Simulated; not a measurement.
Task: NaF (rock salt, Fm-3m) is relaxed with DFT-PBE with PAW potentials. What lattice parameters of the conventional cell result?

Result: a = 4.701 Å.

Task: Is it a metal or does it have a gap at this level?

Result: A gap of 6.09 eV, direct.

Measured, for comparison: gap (eV) 11.70 [temperature not stated; as given in David Koller, Peter Blaha, Fabien Tran, Journal of Physics Condensed Matter (2013), arXiv:1304.4470] against 6.09; a (Å) 4.582 [static lattice; 0 K; as given in Daniel Mejia-Rodriguez, S. B. Trickey, Physical review. B. (2018), arXiv:1807.09216] against 4.701. The calculation is for a static lattice.

The cell was relaxed with PBE under the symmetry of its start.

Potentials: the later of the program's two PAW sets.
